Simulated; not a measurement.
TiC (rock salt, Fm-3m), the unnamed program at the PBE level (PAW), all energies at zero smearing, with the estimated change up to a 700 eV cutoff added, with one set of potentials and settings (totals compare only within such a set). Cell of 2 atoms (1 Ti, 1 C): -2752.276 eV.

```json
[
 {"element": "Ti", "reference phase": "P6/mmm, 3 atoms in the cell", "E (eV/atom)": "-2499.6739"},
 {"element": "C", "reference phase": "P6_3/mmc, 4 atoms in the cell", "E (eV/atom)": "-250.9479"}
]
```

Formation energy per atom, worked out: (-2752.276 − 1×(-2499.6739) − 1×(-250.9479))/2 = -0.827 eV/atom (-80 kJ per mol of atoms), at 0 K, without zero-point energy or fitted corrections.

Measured, for comparison: ΔH_f (eV/atom) -0.96 [room temperature; 298 K; as given in Amanda Wang, Ryan Kingsbury, Matthew McDermott et al., Scientific Reports (2021), doi:10.1038/s41598-021-94550-5] against -0.83. The calculation is for a static lattice.

The cell was relaxed with PBE under the symmetry of its start. The run is not spin-polarised. The references are the lowest solids computed at this level, not always the standard phases.

Potentials: the later of the program's two PAW sets.
